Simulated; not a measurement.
# N₂ (triplet): correlated methods under varied settings at distance N1–N2 = 1.370 Å, part 2 of 2

Gaussian basis; the settings change from run to run.

### Step 8. BCCD/aug-cc-pVDZ

Input file in.yaml:

```yaml
crystal:
  periodic: [false, false, false]
  atoms:
    - {symbol: N, position_ang: [0.000000, 0.000000, 0.000000]}
    - {symbol: N, position_ang: [0.000000, 0.000000, 1.370000]}
basis:
  gaussian: {orbitals: aug-cc-pVDZ}
magnetization: {spin_polarized: false, initial_magnetization: 2}
hamiltonian: {xc: {name: PBE}, pseudopotentials: {relativity: scalar}}
correlation: {method: bccd, electrons: valence}
scf: {lower_state_search: light}
output: {forces: true}
```

The run is started by

```sh
dft run in.yaml --threads 1 --pin off --events-out ev --progress --plain --max-ram 2393MiB
```

Output:

```text
Functional definition: PBE
  name "PBE"
  cite "Perdew, Burke & Ernzerhof, Phys. Rev. Lett. 77, 3865 (1996) doi:10.1103/PhysRevLett.77.3865"
  parent pbe
  parameter kappa = 0.804
  parameter beta = 0.06672455060314922
  exchange = pbe_x(kappa = kappa, mu = beta*pi^2/3)
  correlation = pbe_c(beta = beta)
462 factors; integrals over basis functions are off by at most 1.2e-3 eV
mean field evaluation 1: about -2970.7882 eV, gradient 1.7e1 eV
mean field evaluation 2: about -2970.7885 eV, gradient 1.7e1 eV
mean field evaluation 4: about -2971.3066 eV, gradient 9.1e0 eV
mean field evaluation 8: about -2971.7755 eV, gradient 3.8e0 eV
mean field evaluation 16: about -2972.5399 eV, gradient 5.8e-5 eV
mean field evaluation 32: about -2972.4906 eV, gradient 4.1e0 eV
mean field evaluation 64: about -2971.3251 eV, gradient 8.3e0 eV
mean field evaluation 96: about -2972.3605 eV, gradient 1.3e0 eV
mean field evaluation 128: about -2972.4775 eV, gradient 3.0e0 eV
mean field evaluation 160: about -2971.8353 eV, gradient 1.6e1 eV
mean field -2972.53994556 eV, -109.2388281394 hartree, gradient 1.6e-6 eV, S^2 2.000000; 15 other end points of the search recorded, 0 dependent functions left out
mean field evaluation 192: about -2958.9426 eV, gradient 4.1e-1 eV
unrestricted determinant -2961.11394080 eV, -108.8189302092 hartree, S^2 2.5650
2 core orbitals not correlated: weight in the atoms' cores, before any rotation towards them, 1.000 or more for the frozen orbitals, at most 0.000 for the correlated occupied ones
reference -2959.95756960 eV, -108.7764343514 hartree; 6, 4 occupied and 38, 40 virtual orbitals, 462 factors
second order -8.05764139 eV of doubles, -0.46810548 eV of singles
cycle   1  -8.26305401 eV  change    2.6e-1 eV  update   8.4e-2
cycle   2  -8.57379341 eV  change   -3.1e-1 eV  update   3.5e-2
cycle   3  -8.69096241 eV  change   -1.2e-1 eV  update   2.2e-2
cycle   4  -8.72357575 eV  change   -3.3e-2 eV  update   1.5e-2
cycle   5  -8.75863946 eV  change   -3.5e-2 eV  update   1.1e-2
cycle   6  -8.77964277 eV  change   -2.1e-2 eV  update   6.0e-3
cycle   7  -8.78482363 eV  change   -5.2e-3 eV  update   1.6e-3
cycle   8  -8.78464407 eV  change    1.8e-4 eV  update   5.0e-4
cycle   9  -8.78448638 eV  change    1.6e-4 eV  update   2.2e-4
cycle  10  -8.78460257 eV  change   -1.2e-4 eV  update   7.9e-5
cycle  11  -8.78456957 eV  change    3.3e-5 eV  update   2.7e-5
cycle  12  -8.78458477 eV  change   -1.5e-5 eV  update   8.1e-6
cycle  13  -8.78457704 eV  change    7.7e-6 eV  update   3.0e-6
cycle  14  -8.78457737 eV  change   -3.3e-7 eV  update   1.2e-6
cycle  15  -8.78457716 eV  change    2.2e-7 eV  update   4.9e-7
WARN: the results are in doubt because among natural orbitals full CI differs from the method by -0.263 eV
the calculation of the forces begins
mean field evaluation 224: about -2972.5410 eV, gradient 3.0e-2 eV
Total energy: -2968.74214675 eV, -109.0992616075 hartree
Relativity: scalar
Atom 0 at     0.000000     0.000000     0.000000 Å, force     0.000000    -0.000000     3.581019 eV/Å
Atom 1 at     0.000000     0.000000     1.370000 Å, force    -0.000000    -0.000000    -3.581019 eV/Å
Dipole moment:    -0.000000     0.000000    -0.000000 e Å
In doubt: among natural orbitals full CI differs from the method by -0.263 eV
```

Run time: 9.5 s. Hardware: 1 thread of Arm Neoverse V1, shared host.

From the report: correlation -8.7846 eV; largest double amplitude 0.18. Mind the lines of doubt at the end of the log.

### Step 9. CCSD on UHF/6-31G*

Input file in.yaml:

```yaml
crystal:
  periodic: [false, false, false]
  atoms:
    - {symbol: N, position_ang: [0.000000, 0.000000, 0.000000]}
    - {symbol: N, position_ang: [0.000000, 0.000000, 1.370000]}
basis:
  gaussian: {orbitals: "6-31G*"}
magnetization: {spin_polarized: true, initial_magnetization: 2}
correlation: {method: ccsd, electrons: valence, diis_vectors: 12}
```

Launched as before.

Output:

```text
Functional definition: HF
  name "HF"
  cite "Fock, Z. Phys. 61, 126 (1930) doi:10.1007/BF01340294"
  parent pbe
  exchange = exact_x
  correlation = 0
276 factors; integrals over basis functions are off by at most 9.2e-4 eV
mean field evaluation 1: about -2955.5252 eV, gradient 9.3e0 eV
mean field evaluation 2: about -2955.5260 eV, gradient 9.3e0 eV
mean field evaluation 4: about -2956.1600 eV, gradient 1.1e0 eV
mean field evaluation 8: about -2956.1701 eV, gradient 4.3e-3 eV
mean field evaluation 16: about -2956.1701 eV, gradient 8.5e-6 eV
mean field evaluation 32: about -2959.0752 eV, gradient 1.5e-4 eV
mean field evaluation 64: about -2956.9345 eV, gradient 1.4e-1 eV
mean field evaluation 96: about -2956.1700 eV, gradient 5.4e-2 eV
mean field evaluation 128: about -2957.4509 eV, gradient 1.0e-2 eV
mean field evaluation 160: about -2959.0641 eV, gradient 5.7e-1 eV
mean field evaluation 192: about -2959.0752 eV, gradient 1.7e-6 eV
mean field evaluation 224: about -2959.0752 eV, gradient 2.8e-4 eV
mean field evaluation 256: about -2956.3812 eV, gradient 1.8e0 eV
mean field evaluation 288: about -2959.0752 eV, gradient 1.4e-3 eV
mean field evaluation 320: about -2957.4098 eV, gradient 1.6e0 eV
mean field evaluation 352: about -2956.9357 eV, gradient 6.4e-2 eV
mean field evaluation 384: about -2958.4099 eV, gradient 3.6e0 eV
mean field evaluation 416: about -2958.5670 eV, gradient 3.2e-4 eV
mean field evaluation 448: about -2956.1702 eV, gradient 5.1e-2 eV
mean field evaluation 480: about -2954.3199 eV, gradient 2.0e-4 eV
mean field evaluation 512: about -2957.4511 eV, gradient 5.1e-2 eV
mean field evaluation 544: about -2956.9359 eV, gradient 5.4e-6 eV
mean field evaluation 576: about -2957.5178 eV, gradient 7.8e-2 eV
mean field evaluation 608: about -2957.5185 eV, gradient 2.2e-3 eV
mean field evaluation 640: about -2956.9359 eV, gradient 6.5e-3 eV
mean field evaluation 672: about -2955.7456 eV, gradient 9.9e0 eV
mean field evaluation 704: about -2956.8181 eV, gradient 8.3e0 eV
mean field evaluation 736: about -2956.1708 eV, gradient 7.6e-2 eV
mean field evaluation 768: about -2957.3632 eV, gradient 3.4e0 eV
mean field evaluation 800: about -2956.1701 eV, gradient 8.5e-6 eV
mean field -2959.07518515 eV, -108.7440073212 hartree, gradient 1.5e-6 eV, S^2 2.566058; 18 other end points of the search recorded, 0 dependent functions left out
determinant -2959.07518515 eV, -108.7440073212 hartree, with singles and doubles -2966.45226277 eV, -109.0151099231 hartree
determinant -2957.51846003 eV, -108.6867987280 hartree, with singles and doubles -2965.32864148 eV, -108.9738176026 hartree
determinant -2957.45092736 eV, -108.6843169481 hartree, with singles and doubles -2965.34626145 eV, -108.9744651244 hartree
determinant -2956.93592413 eV, -108.6653909285 hartree, with singles and doubles -2965.02522899 eV, -108.9626673990 hartree
determinant -2956.17006392 eV, -108.6372460852 hartree, with singles and doubles -2965.08632091 eV, -108.9649124858 hartree
determinant -2958.56703315 eV, -108.7253330796 hartree, with singles and doubles -2966.53065491 eV, -109.0179907813 hartree
2 core orbitals not correlated: weight in the atoms' cores, before any rotation towards them, 1.000 or more for the frozen orbitals, at most 0.000 for the correlated occupied ones
reference -2959.07518515 eV, -108.7440073212 hartree; 6, 4 occupied and 22, 24 virtual orbitals, 276 factors
second order -5.73939449 eV of doubles, -0.00000000 eV of singles
cycle   1  -7.38633458 eV  change   -9.3e-3 eV  update   8.7e-3
cycle   2  -7.40523805 eV  change   -1.9e-2 eV  update   7.7e-3
cycle   3  -7.43079748 eV  change   -2.6e-2 eV  update   4.4e-3
cycle   4  -7.43571168 eV  change   -4.9e-3 eV  update   2.0e-3
cycle   5  -7.44355655 eV  change   -7.8e-3 eV  update   1.2e-3
cycle   6  -7.44706238 eV  change   -3.5e-3 eV  update   6.8e-4
cycle   7  -7.44770508 eV  change   -6.4e-4 eV  update   3.8e-4
cycle   8  -7.44704808 eV  change    6.6e-4 eV  update   2.0e-4
cycle   9  -7.44654290 eV  change    5.1e-4 eV  update   1.2e-4
cycle  10  -7.44639212 eV  change    1.5e-4 eV  update   6.1e-5
cycle  11  -7.44621028 eV  change    1.8e-4 eV  update   2.8e-5
cycle  12  -7.44613413 eV  change    7.6e-5 eV  update   1.1e-5
cycle  13  -7.44612925 eV  change    4.9e-6 eV  update   3.0e-6
WARN: the results are in doubt because among natural orbitals full CI differs from the method by -0.242 eV
Total energy: -2966.52131441 eV, -109.0176475242 hartree
In doubt: among natural orbitals full CI differs from the method by -0.242 eV
```

It took 1.8 s on 1 thread of Arm Neoverse V1, shared host.

From the report: ⟨S²⟩ of the determinant 2.566 (pure triplet: 2.00); correlation -7.4461 eV; T1 0.090; largest double amplitude 0.24. The determinant of CCSD (⟨S²⟩ 2.57) is far from a pure spin state, so its energy mixes those of several spin states; that is harmless only where they are near-degenerate. The program marks this result as in doubt; its last lines say why.

### Step 10. CCSDT(Q) on UHF/6-31G

Input file in.yaml:

```yaml
crystal:
  periodic: [false, false, false]
  atoms:
    - {symbol: N, position_ang: [0.000000, 0.000000, 0.000000]}
    - {symbol: N, position_ang: [0.000000, 0.000000, 1.370000]}
basis:
  gaussian: {orbitals: 6-31G}
magnetization: {spin_polarized: true, initial_magnetization: 2}
correlation: {method: ccsdt_q, electrons: all}
```

Same command.

Output:

```text
Functional definition: HF
  name "HF"
  cite "Fock, Z. Phys. 61, 126 (1930) doi:10.1007/BF01340294"
  parent pbe
  exchange = exact_x
  correlation = 0
405 factors; integrals over basis functions are off by at most 3.3e-8 eV
mean field evaluation 1: about -2954.5492 eV, gradient 8.3e0 eV
mean field evaluation 2: about -2954.5566 eV, gradient 8.3e0 eV
mean field evaluation 4: about -2955.1174 eV, gradient 1.0e0 eV
mean field evaluation 8: about -2955.1282 eV, gradient 4.8e-2 eV
mean field evaluation 16: about -2955.1282 eV, gradient 1.2e-5 eV
mean field evaluation 32: about -2957.6140 eV, gradient 7.7e-2 eV
mean field evaluation 64: about -2954.4898 eV, gradient 1.2e1 eV
mean field evaluation 96: about -2955.1282 eV, gradient 3.7e-5 eV
mean field evaluation 128: about -2956.0508 eV, gradient 5.6e-4 eV
mean field evaluation 160: about -2956.8786 eV, gradient 1.3e0 eV
mean field evaluation 192: about -2957.6144 eV, gradient 8.1e-2 eV
mean field evaluation 224: about -2957.1733 eV, gradient 1.1e0 eV
mean field evaluation 256: about -2957.6158 eV, gradient 1.0e-1 eV
mean field evaluation 288: about -2955.6731 eV, gradient 9.6e0 eV
mean field evaluation 320: about -2957.6139 eV, gradient 7.3e-2 eV
mean field evaluation 352: about -2956.1698 eV, gradient 2.1e-3 eV
mean field evaluation 384: about -2947.2322 eV, gradient 1.9e1 eV
mean field evaluation 416: about -2957.0723 eV, gradient 2.8e-2 eV
mean field evaluation 448: about -2953.0833 eV, gradient 6.0e-2 eV
mean field evaluation 480: about -2953.2611 eV, gradient 8.3e-4 eV
mean field evaluation 512: about -2955.8492 eV, gradient 4.3e0 eV
mean field evaluation 544: about -2953.0820 eV, gradient 2.6e-3 eV
mean field evaluation 576: about -2956.0810 eV, gradient 2.3e0 eV
mean field evaluation 608: about -2957.6142 eV, gradient 2.7e-1 eV
mean field evaluation 640: about -2950.4053 eV, gradient 5.1e-1 eV
mean field evaluation 672: about -2955.9110 eV, gradient 5.4e-1 eV
mean field evaluation 704: about -2955.9429 eV, gradient 1.4e-3 eV
mean field evaluation 736: about -2953.0734 eV, gradient 1.7e-1 eV
mean field evaluation 768: about -2950.4760 eV, gradient 4.7e-4 eV
mean field evaluation 800: about -2955.1282 eV, gradient 5.5e-2 eV
mean field evaluation 832: about -2955.9713 eV, gradient 3.0e0 eV
mean field evaluation 864: about -2949.2664 eV, gradient 1.4e1 eV
mean field evaluation 896: about -2955.9365 eV, gradient 3.5e-1 eV
mean field evaluation 928: about -2955.9335 eV, gradient 4.7e-1 eV
mean field -2957.61405734 eV, -108.6903118645 hartree, gradient 2.9e-6 eV, S^2 2.571376; 18 other end points of the search recorded, 0 dependent functions left out
determinant -2957.61405734 eV, -108.6903118645 hartree, with singles and doubles -2962.64823085 eV, -108.8753143285 hartree
determinant -2956.16982892 eV, -108.6372374488 hartree, with singles and doubles -2961.44929484 eV, -108.8312542429 hartree
determinant -2956.05077236 eV, -108.6328622010 hartree, with singles and doubles -2961.45530420 eV, -108.8314750827 hartree
determinant -2955.94293281 eV, -108.6288991708 hartree, with singles and doubles -2961.58462513 eV, -108.8362275394 hartree
determinant -2955.12818330 eV, -108.5989576786 hartree, with singles and doubles -2961.60897838 eV, -108.8371225048 hartree
determinant -2957.06987357 eV, -108.6703134797 hartree, with singles and doubles -2962.74016367 eV, -108.8786927973 hartree
reference -2957.61405734 eV, -108.6903118645 hartree; 8, 6 occupied and 10, 12 virtual orbitals, 405 factors
second order -3.52300541 eV of doubles, -0.00000000 eV of singles
cycle   1  -3.84873525 eV  change   -3.3e-1 eV  update   1.0e-1
cycle   2  -4.32422771 eV  change   -4.8e-1 eV  update   6.4e-2
cycle   3  -4.77547776 eV  change   -4.5e-1 eV  update   5.8e-2
cycle   4  -5.08663373 eV  change   -3.1e-1 eV  update   4.2e-2
cycle   5  -5.16769988 eV  change   -8.1e-2 eV  update   2.9e-2
cycle   6  -5.25978789 eV  change   -9.2e-2 eV  update   2.7e-2
cycle   7  -5.39232168 eV  change   -1.3e-1 eV  update   2.5e-2
cycle   8  -5.67530099 eV  change   -2.8e-1 eV  update   2.2e-2
cycle   9  -5.67429271 eV  change    1.0e-3 eV  update   1.4e-2
cycle  10  -5.76292454 eV  change   -8.9e-2 eV  update   1.2e-2
cycle  11  -5.70468312 eV  change    5.8e-2 eV  update   8.6e-3
cycle  12  -5.83224892 eV  change   -1.3e-1 eV  update   9.7e-3
cycle  13  -5.81932684 eV  change    1.3e-2 eV  update   2.8e-3
cycle  14  -5.85848090 eV  change   -3.9e-2 eV  update   2.8e-3
cycle  15  -5.85083796 eV  change    7.6e-3 eV  update   6.1e-4
cycle  16  -5.86023901 eV  change   -9.4e-3 eV  update   5.3e-4
cycle  17  -5.85640384 eV  change    3.8e-3 eV  update   2.6e-4
cycle  18  -5.85672694 eV  change   -3.2e-4 eV  update   6.8e-5
cycle  19  -5.85672791 eV  change   -9.7e-7 eV  update   3.8e-5
cycle  20  -5.85658725 eV  change    1.4e-4 eV  update   2.0e-5
cycle  21  -5.85660988 eV  change   -2.3e-5 eV  update   8.4e-6
cycle  22  -5.85662857 eV  change   -1.9e-5 eV  update   3.5e-6
cycle  23  -5.85662775 eV  change    8.2e-7 eV  update   2.1e-6
cycle  24  -5.85663235 eV  change   -4.6e-6 eV  update   1.2e-6
cycle  25  -5.85663216 eV  change    1.9e-7 eV  update   5.6e-7
perturbative correction -0.10047363 eV, -0.0036923377 hartree
WARN: these amplitudes may be one of several solutions (largest doubles amplitude 1.08, level shift 0.00 eV)
Total energy: -2963.57116313 eV, -108.9092314645 hartree
```

It took 5.5 s on 1 thread of Arm Neoverse V1, shared host.

From the report: ⟨S²⟩ of the determinant 2.571 (pure triplet: 2.00); correlation -5.9571 eV; T1 0.083; largest double amplitude 1.08. The determinant of CCSDT(Q) (⟨S²⟩ 2.57) is far from a pure spin state, so its energy mixes those of several spin states; high orders of coupled cluster remove much of that, low ones don't. The report flags that the cluster equations may have other roots.

### Step 11. All runs side by side

Where basis and cores are those of an earlier FCI/6-31G run (-2963.4519 eV), and the records show the same count of frozen orbitals and kind of state, the miss against it is given; a blank cell means that this couldn't be shown. † marks a result that the program doubts.

| level | correlated | functions | energy (eV) | from FCI (meV) | time |
| --- | --- | --- | --- | --- | --- |
| CASCI(6,5)/cc-pVDZ |  | 28 | -2960.3997 |  | 0.27 s |
| MP2 on ROHF/6-31G (beside a point charge) | all | 18 | -2962.1804 |  | 0.09 s |
| MP2 on UHF/STO-3G | valence | 10 | -2922.8394 |  | 0.15 s |
| CASCI(8,7)/cc-pVDZ (excited root 1 of an average) |  | 28 | -2959.5101 |  | 0.3 s |
| HF (ROHF)/6-31G |  | 18 | -2957.0075 | 6444.4 | 0.18 s |
| CCSDT on UHF/6-31G (beside a point charge) † | outside noble gas | 18 | -2963.5470 |  | 9 s |
| BCCD/aug-cc-pVDZ (on PBE orbitals, relativity set) † | valence | 46 | -2968.7421 |  | 9.5 s |
| CCSD on UHF/6-31G* † | valence | 30 | -2966.5213 |  | 1.8 s |
| CCSDT(Q) on UHF/6-31G † | all | 18 | -2963.5712 |  | 5.5 s |

### Step 12. What came out

This closing draws on all 2 parts.

| quantity | value |
| --- | --- |
| runs | 9 |
| quickest | MP2 on ROHF/6-31G (beside a point charge), 0.09 s |
| slowest | BCCD/aug-cc-pVDZ (on PBE orbitals, relativity set) †, 9.5 s |

Total energies in different bases, with other cores or another treatment of relativity can't be set against each other. BCCD/aug-cc-pVDZ (on PBE orbitals, relativity set) † took 106 times as long as MP2 on ROHF/6-31G (beside a point charge); the jobs differ in more than the method. Hartree-Fock, CASSCF and CASCI lack dynamic correlation by design.

Huber and Herzberg's tables give the ground state of this molecule as 1Σg+; the runs here treat another spin state.
